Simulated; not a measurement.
# CHN (singlet): inputs that go wrong at scale of all distances = 1.098

3 inputs are run for CHN (singlet) as typed; the log has to tell whether the result can be used and what must change.

Computed with an electronic-structure code, Gaussian basis. Level: the settings change from run to run.

13 further runs of the same task are left out: 11 that didn't finish, 2 set aside as unsound or not needed.

**1. What is computed**

The geometry derives from a PBE0/def2-TZVP stationary point (not a proven minimum). All distances are scaled together.

3 atoms, charge 0, spin multiplicity 1.

Atoms are counted from 1 here; the program's logs count them from 0.

Bond lengths: N1–C2 1.277 Å, N1–H3 1.095 Å. Angles: C2–N1–H3 180.0°.

**2. Attempt 1**

Input file in.yaml:

```yaml
crystal:
  periodic: [false, false, false]
  atoms:
    - {symbol: N, position_ang: [0.000000, 0.000000, 0.060931]}
    - {symbol: C, position_ang: [0.000000, 0.000000, -1.216557]}
    - {symbol: H, position_ang: [0.000000, 0.000000, 1.155625]}
basis:
  gaussian: {orbitals: cc-pVTZ-DK}
magnetization: {spin_polarized: false}
hamiltonian: {xc: {name: r2SCAN}}
correlation: {method: ccsd_t, electrons: valence}
scf: {omitted_lower_state_checks: [cluster_reference]}
nroots: 3
output: {forces: true}
```

Run with:

```bash
dft run in.yaml --threads 1 --pin off --events-out ev --progress --plain --max-ram 2393MiB
```

The log of the run:

```text
Error: YAML parse error: error: line 13 column 1: unknown field `nroots`, expected one of crystal, accuracy, basis, kpoints, hamiltonian, magnetization, projection, total_charge, correlation, batch, efield, external_charges, scf, relax, neb, saddle, md, ramp, phonons, dielectric, real_time, elastic, magnetic_configurations, gw, evaluate, workflow, output, checkpoint, execution
  --> <input>:13:1
   |
11 | correlation: {method: ccsd_t, electrons: valence}
12 | scf: {omitted_lower_state_checks: [cluster_reference]}
13 | nroots: 3
   | ^ unknown field `nroots`, expected one of crystal, accuracy, basis, kpoints, hamiltonian, magnetization, projection, total_charge, correlation, batch, efield, external_charges, scf, relax, neb, saddle, md, ramp, phonons, dielectric, real_time, elastic, magnetic_configurations, gw, evaluate, workflow, output, checkpoint, execution
14 | output: {forces: true}
   |
```

Run time: 0.03 s. Hardware: 1 thread of Arm Neoverse V1, shared host.

What is wrong: The run was refused. The input holds a key that the program doesn't read here. Cure: remove it or spell it as the reference does.

**3. Attempt 2**

Input file in.yaml:

```yaml
crystal:
  periodic: [false, false, false]
  atoms:
    - {symbol: N, position_ang: [0.000000, 0.000000, 0.060931]}
    - {symbol: C, position_ang: [0.000000, 0.000000, -1.216557]}
    - {symbol: H, position_ang: [0.000000, 0.000000, 1.155625]}
basis:
  gaussian: {orbitals: STO-3G}
correlation: {active_space: {window: {electrons: 2, orbitals: 2}, places: [1, 2]}}
accuracy: high
scf: {lower_state_search: light}
```

Launched as before.

The log of the run:

```text
Error: invalid value for `correlation.active_space`: name one of window, places and ras
```

It took 0.03 s on 1 thread of Arm Neoverse V1, shared host.

What is wrong: The run was refused. The active space is defined twice. To mend it, keep one definition.

**4. Attempt 3**

Input file in.yaml:

```yaml
crystal:
  periodic: [false, false, false]
  atoms:
    - {symbol: N, position_ang: [0.000000, 0.000000, 0.115141]}
    - {symbol: C, position_ang: [0.000000, 0.000000, -2.298928]}
    - {symbol: H, position_ang: [0.000000, 0.000000, 2.183785]}
basis:
  gaussian: {orbitals: 6-31G}
magnetization: {spin_polarized: false}
hamiltonian: {xc: {name: PBE0}}
correlation: {method: bccd_t, electrons: all}
scf: {lower_state_search: full}
output: {forces: true}
```

Launched as before.

The log of the run, shortened:

```text
Functional definition: PBE0
  name "PBE0"
  cite "Adamo & Barone, J. Chem. Phys. 110, 6158 (1999) doi:10.1063/1.478522"
  cite "Perdew, Burke & Ernzerhof, Phys. Rev. Lett. 77, 3865 (1996) doi:10.1103/PhysRevLett.77.3865"
  parent pbe
[...]
291 factors; integrals over basis functions are off by at most 2.1e-4 eV
[...]
mean field -2522.01609414 eV, -92.6823819758 hartree, gradient 3.6e-6 eV, S^2 0.000000; 6 other end points of the search recorded, 0 dependent functions left out; unrestricted orbitals would lower it
[...]
unrestricted determinant -2515.96704747 eV, -92.4600836106 hartree, S^2 2.7493
reference -2505.56805797 eV, -92.0779277953 hartree; 7, 7 occupied and 13, 13 virtual orbitals, 291 factors
second order -18.99961401 eV of doubles, -0.65168026 eV of singles
cycle   1  -9.21718212 eV  change     1.5e0 eV  update   2.6e-1
[...]
cycle  47  -18.44356161 eV  change    8.7e-8 eV  update   1.3e-8
perturbative correction -4.08982966 eV, -0.1502984680 hartree
WARN: the results are in doubt because among natural orbitals full CI differs from the method by +3.650 eV
[...]
Total energy: -2528.10144924 eV, -92.9060146510 hartree
Atom 0 at     0.000000     0.000000     0.115141 Å, force    -0.000000     0.000000    -2.552975 eV/Å
Atom 1 at     0.000000     0.000000    -2.298928 Å, force     0.000000     0.000000    -5.301500 eV/Å
Atom 2 at     0.000000     0.000000     2.183785 Å, force     0.000000     0.000000     7.854476 eV/Å
Dipole moment:    -0.000000     0.000000     0.033086 e Å
In doubt: among natural orbitals full CI differs from the method by +3.650 eV
```

Wall time 2.4 s (1 thread of Arm Neoverse V1, shared host).

Diagnosis: The run converged, which proves nothing about the input. The coordinates are scaled by the bohr-ångström factor. The shortest distance is 2.07 Å, against 1.09 Å in the geometry of step 1. Its energy belongs to another geometry. To mend it, restore the coordinates in ångström.

**5. Summary**

| attempt | level | ended | cause | time |
| --- | --- | --- | --- | --- |
| 1 | CCSD(T)/cc-pVTZ-DK | refused | the input holds a key that the program doesn't read here | 0.03 s |
| 2 | CASSCF(2,2)/STO-3G | refused | the active space is defined twice | 0.03 s |
| 3 | BCCD(T)/6-31G | converged | the coordinates are scaled by the bohr-ångström factor | 2.4 s |

2 refused, 1 converged. The input that converges on a wrong geometry or spin is the dangerous one: no error points at it, so geometry and ⟨S²⟩ have to be checked.
